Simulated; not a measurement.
# C₂ (triplet): PBE, BLYP, r2SCAN, B97M-V, PBE0, B3LYP over vertical spin and charge gaps, def2-QZVPP

Aim: run C₂ (triplet) with these functionals over vertical spin and charge gaps, and hold them against the top wave-function level at the same points.

Method: def2-QZVPP, all electrons in the functionals; program: unnamed code, Gaussian basis.

To be run: PBE, BLYP, r2SCAN, B97M-V, PBE0, B3LYP, at charge 0, triplet; charge 0, singlet; charge 0, quintet; charge 1, doublet; charge 1, quartet.

5 further runs of the same task are left out: 1 for a known fault of the program, 4 set aside as unsound or not needed.

## 1. The geometry

The geometry is a PBE0/def2-TZVP stationary point (not a proven minimum).

2 atoms, charge 0, spin multiplicity 3.

Atoms are counted from 1 here; the program's logs count them from 0.

Bond lengths: C1–C2 1.301 Å.

As a file:

```xyz
2
C2
C     0.0000    0.0000    0.0000
C     0.0000    0.0000    1.3014
```

No dispersion term is added; B97M-V holds VV10 nonlocal correlation. B3LYP takes the VWN-RPA correlation.

The geometry shown and the zero of energy belong to the point charge 0, triplet. The yardstick, UCCSD(T), and other wave-function levels (R restricted, U unrestricted, valence and pair active spaces) come from earlier runs.

## 2. PBE, charge 0, triplet

Contents of in.yaml:

```yaml
crystal:
  periodic: [false, false, false]
  atoms:
    - {symbol: C, position_ang: [0.000000, 0.000000, 0.000000]}
    - {symbol: C, position_ang: [0.000000, 0.000000, 1.301443]}
basis:
  gaussian: {orbitals: "def2-QZVPP.json"}
magnetization: {spin_polarized: true, initial_magnetization: 2}
hamiltonian: {xc: {name: PBE}}
output: {orbitals: {seedname: orbitals}}
```

On the command line:

```
$ dft run in.yaml --threads 1 --pin off --events-out ev --progress --plain --max-ram 2393MiB
```

The log of the run, shortened:

```text
Functional definition: PBE
  name "PBE"
  cite "Perdew, Burke & Ernzerhof, Phys. Rev. Lett. 77, 3865 (1996) doi:10.1103/PhysRevLett.77.3865"
  parent pbe
[...]
334 factors; their error is unknown
[...]
mean field -2063.98930526 eV, -75.8502079460 hartree, gradient 7.6e-6 eV, S^2 2.003006; 6 other end points of the search recorded, 0 dependent functions left out
reference -2063.98933741 eV, -75.8502091275 hartree; 7, 5 occupied and 107, 109 virtual orbitals, 334 factors
Total energy: -2063.98933741 eV, -75.8502091275 hartree
```

It took 3.4 s on 1 thread of Arm Neoverse V1, shared host.

From the report: ⟨S²⟩ of the determinant 2.003 (pure triplet: 2.00).

## 3. PBE, charge 0, singlet

in.yaml: that of step 2 with these lines changed.

```diff
@@ -7,3 +7,3 @@
   gaussian: {orbitals: "def2-QZVPP.json"}
-magnetization: {spin_polarized: true, initial_magnetization: 2}
+magnetization: {spin_polarized: true, initial_magnetization: 0}
 hamiltonian: {xc: {name: PBE}}
```

Same command.

The log of the run, shortened:

```text
Functional definition: PBE
  name "PBE"
  cite "Perdew, Burke & Ernzerhof, Phys. Rev. Lett. 77, 3865 (1996) doi:10.1103/PhysRevLett.77.3865"
  parent pbe
[...]
334 factors; their error is unknown
[...]
mean field -2063.87837450 eV, -75.8461313159 hartree, gradient 3.6e-6 eV, S^2 0.939353; 21 other end points of the search recorded, 0 dependent functions left out
reference -2063.87840600 eV, -75.8461324734 hartree; 6, 6 occupied and 108, 108 virtual orbitals, 334 factors
Total energy: -2063.87840600 eV, -75.8461324734 hartree
```

Run time: 14 s. Hardware: 1 thread of Arm Neoverse V1, shared host.

From the report: ⟨S²⟩ of the determinant 0.939 (pure singlet: 0.00). The determinant is far from a pure spin state, so its energy mixes those of several spin states (harmless only where they are near-degenerate, as at dissociation).

From charge 0, triplet: +0.111 eV.

## 4. PBE, charge 0, quintet

in.yaml: that of step 3 with these lines changed.

```diff
@@ -7,3 +7,3 @@
   gaussian: {orbitals: "def2-QZVPP.json"}
-magnetization: {spin_polarized: true, initial_magnetization: 0}
+magnetization: {spin_polarized: true, initial_magnetization: 4}
 hamiltonian: {xc: {name: PBE}}
```

The command is unchanged.

The log of the run, shortened:

```text
Functional definition: PBE
  name "PBE"
  cite "Perdew, Burke & Ernzerhof, Phys. Rev. Lett. 77, 3865 (1996) doi:10.1103/PhysRevLett.77.3865"
  parent pbe
[...]
334 factors; their error is unknown
[...]
mean field -2059.10293204 eV, -75.6706370425 hartree, gradient 8.2e-6 eV, S^2 6.004619; 8 other end points of the search recorded, 0 dependent functions left out
reference -2059.10296741 eV, -75.6706383422 hartree; 8, 4 occupied and 106, 110 virtual orbitals, 334 factors
Total energy: -2059.10296741 eV, -75.6706383422 hartree
```

It took 5.5 s on 1 thread of Arm Neoverse V1, shared host.

From the report: ⟨S²⟩ of the determinant 6.005 (pure quintet: 6.00).

From charge 0, triplet: +4.886 eV.

## 5. PBE, charge 1, doublet

in.yaml: that of step 4 with these lines changed.

```diff
@@ -7,3 +7,4 @@
   gaussian: {orbitals: "def2-QZVPP.json"}
-magnetization: {spin_polarized: true, initial_magnetization: 4}
+total_charge: 1
+magnetization: {spin_polarized: true, initial_magnetization: 1}
 hamiltonian: {xc: {name: PBE}}
```

Launched as before.

The log of the run, shortened:

```text
Functional definition: PBE
  name "PBE"
  cite "Perdew, Burke & Ernzerhof, Phys. Rev. Lett. 77, 3865 (1996) doi:10.1103/PhysRevLett.77.3865"
  parent pbe
[...]
334 factors; their error is unknown
[...]
mean field -2051.54347466 eV, -75.3928321076 hartree, gradient 1.2e-5 eV, S^2 1.626067; 17 other end points of the search recorded, 0 dependent functions left out
reference -2051.54350177 eV, -75.3928331041 hartree; 6, 5 occupied and 108, 109 virtual orbitals, 334 factors
Total energy: -2051.54350177 eV, -75.3928331041 hartree
```

Wall time 12 s (1 thread of Arm Neoverse V1, shared host).

From the report: ⟨S²⟩ of the determinant 1.626 (pure doublet: 0.75). The determinant is far from a pure spin state, so its energy mixes those of several spin states (harmless only where they are near-degenerate, as at dissociation).

From charge 0, triplet: +12.446 eV.

## 6. PBE, charge 1, quartet

in.yaml: that of step 5 with these lines changed.

```diff
@@ -8,3 +8,3 @@
 total_charge: 1
-magnetization: {spin_polarized: true, initial_magnetization: 1}
+magnetization: {spin_polarized: true, initial_magnetization: 3}
 hamiltonian: {xc: {name: PBE}}
```

Same command.

The log of the run, shortened:

```text
Functional definition: PBE
  name "PBE"
  cite "Perdew, Burke & Ernzerhof, Phys. Rev. Lett. 77, 3865 (1996) doi:10.1103/PhysRevLett.77.3865"
  parent pbe
[...]
334 factors; their error is unknown
[...]
mean field -2051.81003328 eV, -75.4026279562 hartree, gradient 3.7e-6 eV, S^2 3.751688; 4 other end points of the search recorded, 0 dependent functions left out
reference -2051.81005893 eV, -75.4026288988 hartree; 7, 4 occupied and 107, 110 virtual orbitals, 334 factors
Total energy: -2051.81005893 eV, -75.4026288988 hartree
```

Run time: 4 s. Hardware: 1 thread of Arm Neoverse V1, shared host.

From the report: ⟨S²⟩ of the determinant 3.752 (pure quartet: 3.75).

From charge 0, triplet: +12.179 eV.

## 7. BLYP, charge 0, triplet

Contents of in.yaml:

```yaml
crystal:
  periodic: [false, false, false]
  atoms:
    - {symbol: C, position_ang: [0.000000, 0.000000, 0.000000]}
    - {symbol: C, position_ang: [0.000000, 0.000000, 1.301443]}
basis:
  gaussian: {orbitals: "def2-QZVPP.json"}
magnetization: {spin_polarized: true, initial_magnetization: 2}
hamiltonian: {xc: {name: BLYP}}
```

The command is unchanged.

The log of the run, shortened:

```text
Functional definition: BLYP
  name "BLYP"
  cite "Becke, Phys. Rev. A 38, 3098 (1988) doi:10.1103/PhysRevA.38.3098"
  cite "Lee, Yang & Parr, Phys. Rev. B 37, 785 (1988) doi:10.1103/PhysRevB.37.785"
[...]
334 factors; their error is unknown
[...]
mean field -2066.39399242 eV, -75.9385785694 hartree, gradient 1.2e-5 eV, S^2 2.003188; 6 other end points of the search recorded, 0 dependent functions left out
reference -2066.39423856 eV, -75.9385876147 hartree; 7, 5 occupied and 107, 109 virtual orbitals, 334 factors
Total energy: -2066.39423856 eV, -75.9385876147 hartree
```

Run time: 4 s. Hardware: 1 thread of Arm Neoverse V1, shared host.

From the report: ⟨S²⟩ of the determinant 2.003 (pure triplet: 2.00).

## 8. BLYP, charge 0, singlet

in.yaml: that of step 7 with these lines changed.

```diff
@@ -7,3 +7,3 @@
   gaussian: {orbitals: "def2-QZVPP.json"}
-magnetization: {spin_polarized: true, initial_magnetization: 2}
+magnetization: {spin_polarized: true, initial_magnetization: 0}
 hamiltonian: {xc: {name: BLYP}}
```

Same command.

The log of the run, shortened:

```text
Functional definition: BLYP
  name "BLYP"
  cite "Becke, Phys. Rev. A 38, 3098 (1988) doi:10.1103/PhysRevA.38.3098"
  cite "Lee, Yang & Parr, Phys. Rev. B 37, 785 (1988) doi:10.1103/PhysRevB.37.785"
[...]
334 factors; their error is unknown
[...]
mean field -2066.27736373 eV, -75.9342925441 hartree, gradient 7.6e-6 eV, S^2 0.953318; 19 other end points of the search recorded, 0 dependent functions left out
reference -2066.27760760 eV, -75.9343015062 hartree; 6, 6 occupied and 108, 108 virtual orbitals, 334 factors
Total energy: -2066.27760760 eV, -75.9343015062 hartree
```

It took 13 s on 1 thread of Arm Neoverse V1, shared host.

From the report: ⟨S²⟩ of the determinant 0.953 (pure singlet: 0.00). The determinant is far from a pure spin state, so its energy mixes those of several spin states (harmless only where they are near-degenerate, as at dissociation).

From charge 0, triplet: +0.117 eV.

## 9. BLYP, charge 0, quintet

in.yaml: that of step 8 with these lines changed.

```diff
@@ -7,3 +7,3 @@
   gaussian: {orbitals: "def2-QZVPP.json"}
-magnetization: {spin_polarized: true, initial_magnetization: 0}
+magnetization: {spin_polarized: true, initial_magnetization: 4}
 hamiltonian: {xc: {name: BLYP}}
```

Launched as before.

The log of the run, shortened:

```text
Functional definition: BLYP
  name "BLYP"
  cite "Becke, Phys. Rev. A 38, 3098 (1988) doi:10.1103/PhysRevA.38.3098"
  cite "Lee, Yang & Parr, Phys. Rev. B 37, 785 (1988) doi:10.1103/PhysRevB.37.785"
[...]
334 factors; their error is unknown
[...]
mean field -2061.40470094 eV, -75.7552254893 hartree, gradient 5.6e-6 eV, S^2 6.005173; 7 other end points of the search recorded, 0 dependent functions left out
reference -2061.40494420 eV, -75.7552344288 hartree; 8, 4 occupied and 106, 110 virtual orbitals, 334 factors
Total energy: -2061.40494420 eV, -75.7552344288 hartree
```

It took 4.8 s on 1 thread of Arm Neoverse V1, shared host.

From the report: ⟨S²⟩ of the determinant 6.005 (pure quintet: 6.00).

From charge 0, triplet: +4.989 eV.

## 10. BLYP, charge 1, doublet

in.yaml: that of step 9 with these lines changed.

```diff
@@ -7,3 +7,4 @@
   gaussian: {orbitals: "def2-QZVPP.json"}
-magnetization: {spin_polarized: true, initial_magnetization: 4}
+total_charge: 1
+magnetization: {spin_polarized: true, initial_magnetization: 1}
 hamiltonian: {xc: {name: BLYP}}
```

Same command.

The log of the run, shortened:

```text
Functional definition: BLYP
  name "BLYP"
  cite "Becke, Phys. Rev. A 38, 3098 (1988) doi:10.1103/PhysRevA.38.3098"
  cite "Lee, Yang & Parr, Phys. Rev. B 37, 785 (1988) doi:10.1103/PhysRevB.37.785"
[...]
334 factors; their error is unknown
[...]
mean field -2054.04554430 eV, -75.4847814710 hartree, gradient 9.6e-6 eV, S^2 1.634444; 18 other end points of the search recorded, 0 dependent functions left out
reference -2054.04574984 eV, -75.4847890243 hartree; 6, 5 occupied and 108, 109 virtual orbitals, 334 factors
Total energy: -2054.04574984 eV, -75.4847890243 hartree
```

It took 12 s on 1 thread of Arm Neoverse V1, shared host.

From the report: ⟨S²⟩ of the determinant 1.634 (pure doublet: 0.75). The determinant is far from a pure spin state, so its energy mixes those of several spin states (harmless only where they are near-degenerate, as at dissociation).

From charge 0, triplet: +12.348 eV.

## 11. BLYP, charge 1, quartet

in.yaml: that of step 10 with these lines changed.

```diff
@@ -8,3 +8,3 @@
 total_charge: 1
-magnetization: {spin_polarized: true, initial_magnetization: 1}
+magnetization: {spin_polarized: true, initial_magnetization: 3}
 hamiltonian: {xc: {name: BLYP}}
```

Same command.

The log of the run, shortened:

```text
Functional definition: BLYP
  name "BLYP"
  cite "Becke, Phys. Rev. A 38, 3098 (1988) doi:10.1103/PhysRevA.38.3098"
  cite "Lee, Yang & Parr, Phys. Rev. B 37, 785 (1988) doi:10.1103/PhysRevB.37.785"
[...]
334 factors; their error is unknown
[...]
mean field -2054.29176632 eV, -75.4938299632 hartree, gradient 1.3e-5 eV, S^2 3.752063; 4 other end points of the search recorded, 0 dependent functions left out
reference -2054.29196217 eV, -75.4938371608 hartree; 7, 4 occupied and 107, 110 virtual orbitals, 334 factors
Total energy: -2054.29196217 eV, -75.4938371608 hartree
```

It took 3 s on 1 thread of Arm Neoverse V1, shared host.

From the report: ⟨S²⟩ of the determinant 3.752 (pure quartet: 3.75).

From charge 0, triplet: +12.102 eV.

## 12. r2SCAN, charge 0, triplet

Contents of in.yaml:

```yaml
crystal:
  periodic: [false, false, false]
  atoms:
    - {symbol: C, position_ang: [0.000000, 0.000000, 0.000000]}
    - {symbol: C, position_ang: [0.000000, 0.000000, 1.301443]}
basis:
  gaussian: {orbitals: "def2-QZVPP.json"}
magnetization: {spin_polarized: true, initial_magnetization: 2}
hamiltonian: {xc: {name: r2SCAN}}
```

Launched as before.

The log of the run, shortened:

```text
Functional definition: r2SCAN
  name "r2SCAN"
  cite "Furness, Kaplan, Ning, Perdew & Sun, J. Phys. Chem. Lett. 11, 8208 (2020) doi:10.1021/acs.jpclett.0c02405"
  cite "Furness, Kaplan, Ning, Perdew & Sun, J. Phys. Chem. Lett. 11, 9248 (2020) doi:10.1021/acs.jpclett.0c03077"
  parent r2scan
[...]
334 factors; their error is unknown
[...]
mean field -2065.38572589 eV, -75.9015254577 hartree, gradient 9.9e-6 eV, S^2 2.005713; 7 other end points of the search recorded, 0 dependent functions left out
reference -2065.38573761 eV, -75.9015258886 hartree; 7, 5 occupied and 107, 109 virtual orbitals, 334 factors
Total energy: -2065.38573761 eV, -75.9015258886 hartree
```

It took 11 s on 1 thread of Arm Neoverse V1, shared host.

From the report: ⟨S²⟩ of the determinant 2.006 (pure triplet: 2.00).

## 13. r2SCAN, charge 0, singlet

in.yaml: that of step 12 with these lines changed.

```diff
@@ -7,3 +7,3 @@
   gaussian: {orbitals: "def2-QZVPP.json"}
-magnetization: {spin_polarized: true, initial_magnetization: 2}
+magnetization: {spin_polarized: true, initial_magnetization: 0}
 hamiltonian: {xc: {name: r2SCAN}}
```

Same command.

The log of the run, shortened:

```text
Functional definition: r2SCAN
  name "r2SCAN"
  cite "Furness, Kaplan, Ning, Perdew & Sun, J. Phys. Chem. Lett. 11, 8208 (2020) doi:10.1021/acs.jpclett.0c02405"
  cite "Furness, Kaplan, Ning, Perdew & Sun, J. Phys. Chem. Lett. 11, 9248 (2020) doi:10.1021/acs.jpclett.0c03077"
  parent r2scan
[...]
334 factors; their error is unknown
[...]
mean field -2065.31855059 eV, -75.8990568109 hartree, gradient 2.7e-6 eV, S^2 1.058883; 16 other end points of the search recorded, 0 dependent functions left out
reference -2065.31856247 eV, -75.8990572477 hartree; 6, 6 occupied and 108, 108 virtual orbitals, 334 factors
Total energy: -2065.31856247 eV, -75.8990572477 hartree
```

It took 28 s on 1 thread of Arm Neoverse V1, shared host.

From the report: ⟨S²⟩ of the determinant 1.059 (pure singlet: 0.00). The determinant is far from a pure spin state, so its energy mixes those of several spin states (harmless only where they are near-degenerate, as at dissociation).

From charge 0, triplet: +0.067 eV.

## 14. r2SCAN, charge 0, quintet

in.yaml: that of step 13 with these lines changed.

```diff
@@ -7,3 +7,3 @@
   gaussian: {orbitals: "def2-QZVPP.json"}
-magnetization: {spin_polarized: true, initial_magnetization: 0}
+magnetization: {spin_polarized: true, initial_magnetization: 4}
 hamiltonian: {xc: {name: r2SCAN}}
```

Launched as before.

The log of the run, shortened:

```text
Functional definition: r2SCAN
  name "r2SCAN"
  cite "Furness, Kaplan, Ning, Perdew & Sun, J. Phys. Chem. Lett. 11, 8208 (2020) doi:10.1021/acs.jpclett.0c02405"
  cite "Furness, Kaplan, Ning, Perdew & Sun, J. Phys. Chem. Lett. 11, 9248 (2020) doi:10.1021/acs.jpclett.0c03077"
  parent r2scan
[...]
334 factors; their error is unknown
[...]
mean field -2060.81147555 eV, -75.7334248581 hartree, gradient 4.9e-5 eV, S^2 6.012087; 10 other end points of the search recorded, 0 dependent functions left out
reference -2060.81148826 eV, -75.7334253253 hartree; 8, 4 occupied and 106, 110 virtual orbitals, 334 factors
Total energy: -2060.81148826 eV, -75.7334253253 hartree
```

It took 18 s on 1 thread of Arm Neoverse V1, shared host.

From the report: ⟨S²⟩ of the determinant 6.012 (pure quintet: 6.00).

From charge 0, triplet: +4.574 eV.

## 15. r2SCAN, charge 1, doublet

in.yaml: that of step 14 with these lines changed.

```diff
@@ -7,3 +7,4 @@
   gaussian: {orbitals: "def2-QZVPP.json"}
-magnetization: {spin_polarized: true, initial_magnetization: 4}
+total_charge: 1
+magnetization: {spin_polarized: true, initial_magnetization: 1}
 hamiltonian: {xc: {name: r2SCAN}}
```

The command is unchanged.

The log of the run, shortened:

```text
Functional definition: r2SCAN
  name "r2SCAN"
  cite "Furness, Kaplan, Ning, Perdew & Sun, J. Phys. Chem. Lett. 11, 8208 (2020) doi:10.1021/acs.jpclett.0c02405"
  cite "Furness, Kaplan, Ning, Perdew & Sun, J. Phys. Chem. Lett. 11, 9248 (2020) doi:10.1021/acs.jpclett.0c03077"
  parent r2scan
[...]
334 factors; their error is unknown
[...]
mean field -2053.05335850 eV, -75.4483193155 hartree, gradient 1.0e-5 eV, S^2 1.795093; 16 other end points of the search recorded, 0 dependent functions left out
reference -2053.05336719 eV, -75.4483196346 hartree; 6, 5 occupied and 108, 109 virtual orbitals, 334 factors
Total energy: -2053.05336719 eV, -75.4483196346 hartree
```

It took 31 s on 1 thread of Arm Neoverse V1, shared host.

From the report: ⟨S²⟩ of the determinant 1.795 (pure doublet: 0.75). The determinant is far from a pure spin state, so its energy mixes those of several spin states (harmless only where they are near-degenerate, as at dissociation).

From charge 0, triplet: +12.332 eV.

## 16. r2SCAN, charge 1, quartet

in.yaml: that of step 15 with these lines changed.

```diff
@@ -8,3 +8,3 @@
 total_charge: 1
-magnetization: {spin_polarized: true, initial_magnetization: 1}
+magnetization: {spin_polarized: true, initial_magnetization: 3}
 hamiltonian: {xc: {name: r2SCAN}}
```

The command is unchanged.

The log of the run, shortened:

```text
Functional definition: r2SCAN
  name "r2SCAN"
  cite "Furness, Kaplan, Ning, Perdew & Sun, J. Phys. Chem. Lett. 11, 8208 (2020) doi:10.1021/acs.jpclett.0c02405"
  cite "Furness, Kaplan, Ning, Perdew & Sun, J. Phys. Chem. Lett. 11, 9248 (2020) doi:10.1021/acs.jpclett.0c03077"
  parent r2scan
[...]
334 factors; their error is unknown
[...]
mean field -2053.31525920 eV, -75.4579439885 hartree, gradient 2.4e-5 eV, S^2 3.757694; 8 other end points of the search recorded, 0 dependent functions left out
reference -2053.31526808 eV, -75.4579443147 hartree; 7, 4 occupied and 107, 110 virtual orbitals, 334 factors
Total energy: -2053.31526808 eV, -75.4579443147 hartree
```

Run time: 12 s. Hardware: 1 thread of Arm Neoverse V1, shared host.

From the report: ⟨S²⟩ of the determinant 3.758 (pure quartet: 3.75).

From charge 0, triplet: +12.070 eV.

## 17. B97M-V, charge 0, triplet

Contents of in.yaml:

```yaml
crystal:
  periodic: [false, false, false]
  atoms:
    - {symbol: C, position_ang: [0.000000, 0.000000, 0.000000]}
    - {symbol: C, position_ang: [0.000000, 0.000000, 1.301443]}
basis:
  gaussian: {orbitals: "def2-QZVPP.json"}
magnetization: {spin_polarized: true, initial_magnetization: 2}
hamiltonian: {xc: {name: B97M-V}}
```

Launched as before.

The log of the run, shortened:

```text
Functional definition: B97M-V
  name "B97M-V"
  cite "Mardirossian & Head-Gordon, J. Chem. Phys. 142, 074111 (2015) doi:10.1063/1.4907719"
  cite "Becke, J. Chem. Phys. 107, 8554 (1997) doi:10.1063/1.475007"
  cite "Vydrov & Van Voorhis, J. Chem. Phys. 133, 244103 (2010) doi:10.1063/1.3521275"
  # Of w^i u^j: cxij and so on, Table III.
[...]
  gx(w, u) = cx00 + cx01*u + cx02*u^2 + (cx10 + cx11*u)*w
[...]
  gos(w, u) = cos00 + cos01*u + cos03*u^3 + cos10*w + cos32*w^3*u^2
[...]
      + integral(e_c_pw_mod_opposite_spin*gos(b97_w_opposite, b97_u_opposite)) + vv10(b, c)
334 factors; their error is unknown
[...]
mean field -2066.79048340 eV, -75.9531493440 hartree, gradient 1.7e-5 eV, S^2 2.005645; 7 other end points of the search recorded, 0 dependent functions left out
reference -2066.79052897 eV, -75.9531510186 hartree; 7, 5 occupied and 107, 109 virtual orbitals, 334 factors
Total energy: -2066.79052897 eV, -75.9531510186 hartree
```

It took 12 s on 1 thread of Arm Neoverse V1, shared host.

From the report: ⟨S²⟩ of the determinant 2.006 (pure triplet: 2.00).

## 18. B97M-V, charge 0, singlet

in.yaml: that of step 17 with these lines changed.

```diff
@@ -7,3 +7,3 @@
   gaussian: {orbitals: "def2-QZVPP.json"}
-magnetization: {spin_polarized: true, initial_magnetization: 2}
+magnetization: {spin_polarized: true, initial_magnetization: 0}
 hamiltonian: {xc: {name: B97M-V}}
```

Same command.

The log of the run, shortened:

```text
Functional definition: B97M-V
  name "B97M-V"
  cite "Mardirossian & Head-Gordon, J. Chem. Phys. 142, 074111 (2015) doi:10.1063/1.4907719"
  cite "Becke, J. Chem. Phys. 107, 8554 (1997) doi:10.1063/1.475007"
  cite "Vydrov & Van Voorhis, J. Chem. Phys. 133, 244103 (2010) doi:10.1063/1.3521275"
  # Of w^i u^j: cxij and so on, Table III.
[...]
  gx(w, u) = cx00 + cx01*u + cx02*u^2 + (cx10 + cx11*u)*w
[...]
  gos(w, u) = cos00 + cos01*u + cos03*u^3 + cos10*w + cos32*w^3*u^2
[...]
      + integral(e_c_pw_mod_opposite_spin*gos(b97_w_opposite, b97_u_opposite)) + vv10(b, c)
334 factors; their error is unknown
[...]
mean field -2066.53458339 eV, -75.9437451923 hartree, gradient 2.7e-6 eV, S^2 1.022986; 17 other end points of the search recorded, 0 dependent functions left out
reference -2066.53462873 eV, -75.9437468583 hartree; 6, 6 occupied and 108, 108 virtual orbitals, 334 factors
Total energy: -2066.53462873 eV, -75.9437468583 hartree
```

Wall time 54 s (1 thread of Arm Neoverse V1, shared host).

From the report: ⟨S²⟩ of the determinant 1.023 (pure singlet: 0.00). The determinant is far from a pure spin state, so its energy mixes those of several spin states (harmless only where they are near-degenerate, as at dissociation).

From charge 0, triplet: +0.256 eV.

[end of part 1 of 2]
